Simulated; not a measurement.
Results of PBE (PAW) for chalcopyrite AgGaS2.

Run with plane-wave cutoff 520 eV, 8×8×8 k mesh, Fermi–Dirac smearing 0.01 eV, no spin polarisation, scalar-relativistic PAW data made under PBE.

Shape and atoms are relaxed at each volume.

The direct gap at Γ against volume; x = 100 ln(V/22.135 Å³). One gap is withheld.

```csv
V (Å³/atom),x,gap (eV)
21.250,-4.08,1.039
21.693,-2.02,0.976
22.135,0.00,0.916
22.578,1.98,0.861
23.021,3.92,?
```

Q: Fit a straight line to the rows shown, give the volume deformation potential and predict the withheld gap.

A: Means of the 4 rows: x̄ = -1.030, ȳ = 0.9480 eV. Σ(x − x̄)(y − ȳ) = -0.6001 and Σ(x − x̄)² = 20.404, so the slope is -0.0294 eV per unit of x, and dE_g/d ln V = -2.9 eV. At x = 3.92: 0.9480 + (-0.0294) × (3.92 − (-1.030)) = 0.802 eV. The run gives 0.809 eV, 0.007 eV above the line, as the curve bends the same way over all rows.

Measured, for comparison: band gap 2.73 eV (temperature not stated, no zero-point or thermal correction, direct or pseudo-direct at Γ; as tabulated in Ghosh et al. (2024), arXiv:2401.16805).

Spin–orbit coupling is not included.

Note: the bulk modulus comes from volumes at which shape and atoms were relaxed.
